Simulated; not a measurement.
Zinc-blende HgSe, treated with PBE0-D3(BJ) (PAW).

Run with plane-wave cutoff 460 eV, 8×8×8 k mesh, Fermi–Dirac smearing 0.01 eV, scalar-relativistic PAW data made under PBE.

Cell (relaxed at this level):

```xyz
2
Lattice="0.0000 3.0451 3.0451 3.0451 0.0000 3.0451 3.0451 3.0451 0.0000" Properties=species:S:1:pos:R:3 pbc="T T T"
Hg     0.0000     0.0000     0.0000
Se     1.5226     1.5226     1.5226
```

Q: What does this level give for the bulk modulus and band gap?

A: 
- bulk modulus = 58.5 GPa
- band gap = 0.34 eV (on the SCF k mesh)

Measured, for comparison: bulk modulus 50 GPa (temperature not stated, not corrected to a static lattice, our sources range from 48.5 to 51.6; as tabulated in Toher et al. (2017), arXiv:1611.05714). Computed (rounded) less measured: bulk modulus +17 % (+13 % to +21 % over the range).

Spin–orbit coupling is not included; with these elements it can move the gap by several tenths of an eV or more.

Static lattice: no zero-point or thermal effects.

Cost on a shared machine: very roughly 40 core-minutes.

The program is an electronic-structure code.
